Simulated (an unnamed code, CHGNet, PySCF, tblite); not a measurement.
Cohesive energy of zinc-blende BP: levels of theory against measurement

Reference value: 5.14 eV/atom (measured, static lattice: zero-point vibration energy added, our sources range from 5.14 to 5.20; as tabulated in Mejia-Rodriguez and Trickey (2018), arXiv:1807.09216).

| level (code) | value (eV/atom) | cell (Å³/atom) | error (eV/atom) |
|---|---|---|---|
| IPEA1-xTB (tblite) | 9.30 | 11.58 | +4.16 |
| CHGNet 0.3.0 | 4.72 | 11.71 | -0.42 |
| LDA (unnamed code) | 6.23 | 11.32 | +1.09 |
| PBE (unnamed code) | 5.29 | 11.76 | +0.15 |
| RPBE (unnamed code) | 4.88 | 11.97 | -0.26 |
| PBE-D3(BJ) (unnamed code) | 5.62 | 11.45 | +0.48 |
| r²SCAN (unnamed code) | 5.27 | 11.67 | +0.13 |
| r²SCAN+rVV10 (unnamed code) | 5.42 | 11.63 | +0.28 |
| B3LYP (VWN-RPA form) (unnamed code) | 4.81 | 11.86 | -0.33 |
| Hartree–Fock (PySCF) | 3.49 ± 0.08 | 11.98 | -1.65 |
| MP2 (PySCF) | 5.78 ± 0.2 | 11.29 | +0.64 |
| CCSD (PySCF) | 5.21 ± 0.2 | 11.46 | +0.07 |

Leaving aside IPEA1-xTB (doubt noted below), CHGNet 0.3.0 (doubt noted below): Closest of the ranked levels by printed value: CCSD (+0.07 eV/atom), but its bar of ±0.2 eV/atom is too wide to place it ahead of r²SCAN (+0.13) or PBE (+0.15). Farthest off among them: Hartree–Fock (-1.65 eV/atom).

Free atoms are spin-polarised, in the lowest state found; at levels without +SOC their spin–orbit coupling is left out.  A ± on a computed value is a rough bar: the spread of its extrapolation, a floor set from checks against published values, or a statistical error. IPEA1-xTB: the free atoms are run in the same model without spin. IPEA1-xTB: this parameter set was refitted to ionisation energies, not structures. IPEA1-xTB: the run uses a supercell at the zone centre in place of a k mesh. CHGNet 0.3.0: free atoms can lie outside what these potentials were trained on. Each level is taken at its own relaxed cell. Cutoffs and k meshes differ between the levels. The unnamed code's density-functional and Hartree–Fock values are scalar-relativistic unless marked +SOC, with PAW data made under PBE.

Machine-learned potentials (CHGNet 0.3.0) are trained on DFT data: a solid inside that data is no test of them.

Differences are worked out from the printed values.

The unnamed code is an electronic-structure program.
